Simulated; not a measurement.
ZnSe (zinc blende, F-43m), DFT-r²SCAN with PAW potentials, all energies at zero smearing, with the estimated change up to a 700 eV cutoff added, with one set of potentials and settings (totals compare only within such a set). Cell of 2 atoms (1 Zn, 1 Se): -8805.517 eV.

```
element                reference phase  E (eV/atom)
-------  -----------------------------  -----------
Zn       P6_3/mmc, 2 atoms in the cell   -3325.6811
Se         P3_121, 3 atoms in the cell   -5478.1406
```

Formation energy per atom, worked out: (-8805.517 − 1×(-3325.6811) − 1×(-5478.1406))/2 = -0.848 eV/atom (-82 kJ per mol of atoms), at 0 K, without zero-point energy or fitted corrections.

Measured, for comparison: ΔH_f (eV/atom) -0.85 [room temperature; 298 K; as given in Yubo Zhang, Daniil A. Kitchaev, Julia Yang et al., npj Computational Materials (2018), doi:10.1038/s41524-018-0065-z] against -0.85. The calculation is for a static lattice.

The r²SCAN relaxation kept the symmetry of its start; phonons on a q-mesh show no instability. The references are the lowest solids computed at this level, not always the standard phases.

Potentials: the earlier of the program's two PAW sets. The files were generated under PBE; for other functionals the program regenerates the frozen cores, and for LDA and PBEsol the local potential too.
